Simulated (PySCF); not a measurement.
# 1,3-Cyclohexadiene (C6H8): electronic excitations at several levels of theory, part 2 of 2

PySCF 2.14.0. Atoms count from 0.

## (6) Excited states and response: B3LYP/def2-SVPD

Job settings and geometry (Å):

```
{"job": {"kind": "uv", "xc": "B3LYP", "basis": "def2-SVPD", "ip": true}, "charge": 0, "multiplicity": 1}
C      1.372620     0.458267    -0.582004
C      0.302015     1.270547    -0.595785
C     -1.052820     0.741172    -0.219488
C     -0.958467    -0.383105     0.808859
C      0.135444    -1.357268     0.473714
C      1.239761    -0.938028    -0.167638
H      2.351329     0.822626    -0.905993
H      0.391514     2.303193    -0.945911
H     -1.701640     1.547581     0.155462
H     -1.541818     0.364011    -1.140795
H     -0.743025     0.044375     1.809497
H     -1.927838    -0.895822     0.904414
H      0.050225    -2.392524     0.817090
H      2.063264    -1.628858    -0.368184
```

Method: TDDFT B3LYP/def2-SVPD, vertical, gas phase, core orbitals frozen in the response.

The program printed:

```text
coarse grid: 11480 points
cycle   1  E = -233.1720548420  dE =  6.403e-01  |g| = 3.878e-01  |ddm| = 1.151e+01
cycle   2  E = -233.1515604810  dE =  2.049e-02  |g| = 4.836e-01  |ddm| = 3.044e+00
cycle   3  E = -233.2165104362  dE = -6.495e-02  |g| = 4.097e-02  |ddm| = 1.414e+00
cycle   4  E = -233.2168195468  dE = -3.091e-04  |g| = 1.938e-02  |ddm| = 2.035e-01
cycle   5  E = -233.2168732478  dE = -5.370e-05  |g| = 1.300e-02  |ddm| = 6.315e-02
cycle   6  E = -233.2169177065  dE = -4.446e-05  |g| = 1.006e-03  |ddm| = 2.947e-02
cycle   7  E = -233.2169179642  dE = -2.578e-07  |g| = 1.946e-04  |ddm| = 3.492e-03
final grid: 110224 points
cycle   8  E = -233.2660397805  dE = -3.552e-05  |g| = 4.658e-03  |ddm| = 2.018e-01
cycle   9  E = -233.2660361483  dE =  3.632e-06  |g| = 5.974e-03  |ddm| = 3.314e-02
cycle  10  E = -233.2660459057  dE = -9.757e-06  |g| = 3.239e-04  |ddm| = 1.800e-02
cycle  11  E = -233.2660459208  dE = -1.509e-08  |g| = 2.067e-04  |ddm| = 1.469e-03
cycle  12  E = -233.2660459314  dE = -1.061e-08  |g| = 6.779e-05  |ddm| = 4.854e-04
cycle  13  E = -233.2660459326  dE = -1.195e-09  |g| = 1.352e-05  |ddm| = 1.687e-04
cycle  14  E = -233.2660459326  dE = -4.604e-11  |g| = 1.358e-06  |ddm| = 4.251e-05
converged SCF energy = -233.2660459326

Static polarisability (au): isotropic 69.833, principal 51.614 78.406 79.479

Singlet excitations
state   eV       nm        f      main configurations
  1   4.6292    267.8   0.11703   H->L 0.98
  2   5.6249    220.4   0.00509   H->L+1 0.98
  3   6.2588    198.1   0.00491   H->L+2 0.85, H-1->L 0.13
  4   6.3433    195.5   0.01231   H->L+3 0.98
  5   6.5447    189.4   0.00147   H-2->L 0.98
  6   6.6249    187.1   0.00492   H->L+5 0.52, H-1->L 0.36, H->L+2 0.09
  7   6.7661    183.2   0.05227   H->L+4 0.99
  8   6.9027    179.6   0.00085   H-3->L 0.97
  9   7.0800    175.1   0.01792   H->L+6 0.65, H->L+5 0.21, H-1->L 0.09
 10   7.2649    170.7   0.01107   H->L+7 0.99

Triplet excitations (Tamm-Dancoff, eV): 2.8172 4.9213 5.5491 6.1638
Vertical ionisation energy (delta-SCF) = 8.1159 eV
```

Run time: 50 s. Hardware: 1 thread of Intel Xeon Platinum 8259CL at 2.50GHz, shared host; peak memory 0.7 GiB.

Key values: HOMO -5.96 eV, LUMO -0.98 eV; lowest singlet 4.63 eV.

## (7) TDDFT and polarisability: PBE0/def2-SVPD

The job, as its differences from that of step 6:

```diff
@@ -1,2 +1,2 @@
-{"job": {"kind": "uv", "xc": "B3LYP", "basis": "def2-SVPD", "ip": true}, "charge": 0, "multiplicity": 1}
+{"job": {"kind": "uv", "xc": "PBE0", "basis": "def2-SVPD", "ip": true}, "charge": 0, "multiplicity": 1}
 C      1.372620     0.458267    -0.582004
```

With the program's defaults for keys left out, this is: TDDFT PBE0/def2-SVPD, vertical, gas phase, core orbitals frozen in the response.

The program printed:

```text
coarse grid: 11480 points
cycle   1  E = -232.9072522885  dE =  6.865e-01  |g| = 3.392e-01  |ddm| = 9.175e+00
cycle   2  E = -232.9002802763  dE =  6.972e-03  |g| = 3.883e-01  |ddm| = 2.406e+00
cycle   3  E = -232.9415618970  dE = -4.128e-02  |g| = 3.391e-02  |ddm| = 1.080e+00
cycle   4  E = -232.9417505628  dE = -1.887e-04  |g| = 1.896e-02  |ddm| = 1.622e-01
cycle   5  E = -232.9418183973  dE = -6.783e-05  |g| = 9.897e-03  |ddm| = 5.940e-02
cycle   6  E = -232.9418439487  dE = -2.555e-05  |g| = 8.363e-04  |ddm| = 2.326e-02
cycle   7  E = -232.9418441222  dE = -1.735e-07  |g| = 2.036e-04  |ddm| = 2.852e-03
final grid: 110224 points
cycle   8  E = -232.9784081056  dE = -2.581e-05  |g| = 6.694e-03  |ddm| = 1.716e-01
cycle   9  E = -232.9784034367  dE =  4.669e-06  |g| = 7.987e-03  |ddm| = 4.504e-02
cycle  10  E = -232.9784207182  dE = -1.728e-05  |g| = 3.857e-04  |ddm| = 2.273e-02
cycle  11  E = -232.9784207509  dE = -3.276e-08  |g| = 1.118e-04  |ddm| = 1.832e-03
cycle  12  E = -232.9784207532  dE = -2.260e-09  |g| = 6.880e-05  |ddm| = 3.688e-04
cycle  13  E = -232.9784207544  dE = -1.220e-09  |g| = 1.477e-05  |ddm| = 1.583e-04
cycle  14  E = -232.9784207545  dE = -5.474e-11  |g| = 1.489e-06  |ddm| = 3.882e-05
converged SCF energy = -232.9784207545

Static polarisability (au): isotropic 69.069, principal 51.037 77.651 78.521

Singlet excitations
state   eV       nm        f      main configurations
  1   4.6951    264.1   0.11768   H->L 0.98
  2   5.8701    211.2   0.00516   H->L+1 0.98
  3   6.4917    191.0   0.00376   H->L+2 0.77, H-1->L 0.18
  4   6.5959    188.0   0.01082   H->L+3 0.54, H-2->L 0.44
  5   6.6364    186.8   0.00346   H-2->L 0.54, H->L+3 0.44
  6   6.8542    180.9   0.00984   H->L+5 0.45, H-1->L 0.33, H->L+2 0.17
  7   6.9858    177.5   0.00045   H-3->L 0.96
  8   7.0363    176.2   0.05414   H->L+4 0.98
  9   7.3374    169.0   0.02739   H->L+6 0.59, H->L+5 0.24, H-1->L 0.09
 10   7.5433    164.4   0.01086   H->L+7 0.98

Triplet excitations (Tamm-Dancoff, eV): 2.7568 4.8514 5.7718 6.2573
Vertical ionisation energy (delta-SCF) = 8.0947 eV
```

Wall time 47 s (1 thread of Intel Xeon Platinum 8259CL at 2.50GHz, shared host); peak memory 0.7 GiB.

In short: HOMO -6.15 eV, LUMO -0.77 eV; lowest singlet 4.70 eV.

## (8) Excited states and response: BHandHLYP/def2-SVPD

The job, as its differences from that of step 7:

```diff
@@ -1,2 +1,2 @@
-{"job": {"kind": "uv", "xc": "PBE0", "basis": "def2-SVPD", "ip": true}, "charge": 0, "multiplicity": 1}
+{"job": {"kind": "uv", "xc": "BHandHLYP", "basis": "def2-SVPD", "ip": true}, "charge": 0, "multiplicity": 1}
 C      1.372620     0.458267    -0.582004
```

Level: TDDFT BHandHLYP/def2-SVPD, vertical, gas phase, core orbitals frozen in the response.

The program printed:

```text
coarse grid: 11480 points
cycle   1  E = -233.0485910396  dE =  9.117e-01  |g| = 2.830e-01  |ddm| = 9.090e+00
cycle   2  E = -233.0679083150  dE = -1.932e-02  |g| = 1.731e-01  |ddm| = 1.742e+00
cycle   3  E = -233.0755421010  dE = -7.634e-03  |g| = 5.264e-02  |ddm| = 5.797e-01
cycle   4  E = -233.0762884323  dE = -7.463e-04  |g| = 1.156e-02  |ddm| = 2.113e-01
cycle   5  E = -233.0763173760  dE = -2.894e-05  |g| = 4.589e-03  |ddm| = 3.487e-02
cycle   6  E = -233.0763230296  dE = -5.654e-06  |g| = 6.207e-04  |ddm| = 1.138e-02
final grid: 110224 points
cycle   7  E = -233.1093632312  dE = -1.727e-05  |g| = 2.507e-03  |ddm| = 1.215e-01
cycle   8  E = -233.1093635958  dE = -3.646e-07  |g| = 2.308e-03  |ddm| = 1.835e-02
cycle   9  E = -233.1093649913  dE = -1.396e-06  |g| = 1.922e-04  |ddm| = 6.873e-03
cycle  10  E = -233.1093649964  dE = -5.029e-09  |g| = 1.558e-04  |ddm| = 9.020e-04
cycle  11  E = -233.1093650028  dE = -6.437e-09  |g| = 1.886e-05  |ddm| = 3.933e-04
cycle  12  E = -233.1093650029  dE = -1.253e-10  |g| = 3.619e-06  |ddm| = 7.772e-05
converged SCF energy = -233.1093650029

Static polarisability (au): isotropic 68.164, principal 50.503 76.795 77.195

Singlet excitations
state   eV       nm        f      main configurations
  1   4.8649    254.9   0.13358   H->L 0.98
  2   6.0367    205.4   0.00472   H->L+1 0.95
  3   6.7552    183.5   0.02089   H->L+2 0.93
  4   6.7959    182.4   0.01351   H->L+3 0.87
  5   7.2445    171.1   0.00251   H-2->L 0.91
  6   7.2742    170.4   0.05226   H->L+4 0.90
  7   7.3071    169.7   0.00012   H->L+5 0.56, H-1->L 0.21, H->L+7 0.15
  8   7.5588    164.0   0.00940   H-3->L 0.52, H->L+5 0.16, H->L+7 0.15
  9   7.6135    162.8   0.03882   H-3->L 0.40, H-1->L 0.24, H->L+5 0.23
 10   7.7792    159.4   0.01485   H->L+6 0.96

Triplet excitations (Tamm-Dancoff, eV): 2.7494 4.7727 5.9420 6.6736
Vertical ionisation energy (delta-SCF) = 7.9759 eV
```

Run time: 48 s. Hardware: 1 thread of Intel Xeon Platinum 8259CL at 2.50GHz, shared host; peak memory 0.7 GiB.

In short: HOMO -6.99 eV, LUMO 0.30 eV; lowest singlet 4.86 eV.

## (9) Comparing the runs: electronic excitations

Excitations and ground-state properties, with basis size and wall time:

```
                run  lowest singlet (eV)  brightest (eV)      f  gap (eV)  α (Å³)  μ (D)  functions     time
       HF/def2-SVPD                 5.08            8.37  0.489     11.12    9.96   0.48        184     12 s
      LDA/def2-SVPD                 4.39            4.39  0.098      3.40   10.64   0.56        184     66 s
      PBE/def2-SVPD                 4.44            4.44  0.102      3.45   10.52   0.51        184  1.7 min
    B3LYP/def2-SVPD                 4.63            4.63  0.117      4.98   10.35   0.48        184     50 s
     PBE0/def2-SVPD                 4.70            4.70  0.118      5.38   10.24   0.50        184     47 s
BHandHLYP/def2-SVPD                 4.86            4.86  0.134      7.29   10.10   0.47        184     48 s
```

Measured dipole: 0.44 D (gas; NIST CCCBDB Release 22 (SRD 101), experimental dipoles).

## (10) Results

What follows sums up all 2 parts.

| quantity | value |
| --- | --- |
| point group | C2 |
| rotational constants (main isotopes) | 5.09, 5.08, 2.70 GHz |
| lowest singlet (HF/def2-SVPD) | 5.08 eV (244 nm), f = 0.157 |
| brightest single state of those computed | state 9, 8.37 eV, f = 0.489 |
| lowest triplet | 2.39 eV |
| range of the lowest singlet | 4.39 to 5.08 eV |

What this shows: Single values in the summary come from the first run of each kind that ended normally (HF/def2-SVPD), which need not be the best level. The start was shaken at random, so part of the energy gained undoes that. Relaxing lowered the energy by 1.191 eV in 12 steps; the close pair that moved most is C0–C5, from 1.350 to 1.463 Å. The first singlet state (HOMO→LUMO+1 0.94) lies at 5.08 eV and is bright; of the 10 states computed, the strongest absorption comes from state 9 at 8.37 eV. The lowest triplet lies 2.69 eV below the lowest singlet (triplets in Tamm-Dancoff, singlets in full TDDFT). States above −ε(HOMO) lie where TDDFT describes them poorly and they hang on the basis; the brightest is among them. The dipole moment, 0.48 D, compares with 0.44 D measured (one conformer here). The lowest singlet runs from 4.39 eV (LDA/def2-SVPD) to 5.08 eV (HF/def2-SVPD), while the orbital gap spans 3.40 to 11.12 eV: the excitation energy moves far less from run to run than the orbital gap does. The lowest state need not be the same one in every run. The runs solved for a few states only, so the brightest column depends on that window. For the measured dipole, BHandHLYP/def2-SVPD misses least (0.04 D, 48 s) and LDA/def2-SVPD most (0.12 D, 66 s); the quickest, HF/def2-SVPD, misses by 0.04 D in 12 s. One molecule ranks no method: errors cancel, and vibration and temperature are missing from all runs.
